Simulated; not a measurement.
We consider rock-salt BaO, described by r²SCAN (PAW).

Run with plane-wave cutoff 600 eV, 8×8×8 k mesh, scalar-relativistic PAW data made under PBE.

The cell has the measured lattice: a = 5.540 Å, b = 5.540 Å, c = 5.540 Å, α = 90.00°, β = 90.00°, γ = 90.00°.

Task: What does this level give for the Voigt–Reuss–Hill bulk modulus, elastic constant C44, elastic constant C11, Young modulus and elastic constant C12?

Result: 
- Voigt–Reuss–Hill bulk modulus = 76.5 GPa
- elastic constant C44 = 34.4 GPa
- elastic constant C11 = 133 GPa
- Young modulus = 96.4 GPa
- elastic constant C12 = 48.4 GPa

Measured, for comparison: elastic constant C44 33.7 GPa, elastic constant C11 126 GPa, elastic constant C12 50.0 GPa (temperature not stated, no zero-point or thermal correction; as tabulated in Oses et al. (2018), arXiv:1811.08464). Computed (rounded) less measured: elastic constant C44 +2 %, elastic constant C11 +6 %, elastic constant C12 -3 %. The computed values are for the measured lattice constant, so they don't include the effect of this level's own lattice constant on stiffness.

Note: the cell isn't this level's own, so it is under some stress, which shifts stiffness and frequencies.

Elastic constants are with the ions relaxed.

Spin–orbit coupling is not included.

The computed numbers hold no vibrational or temperature effects.

The result took about 70 core-seconds (a rough figure).
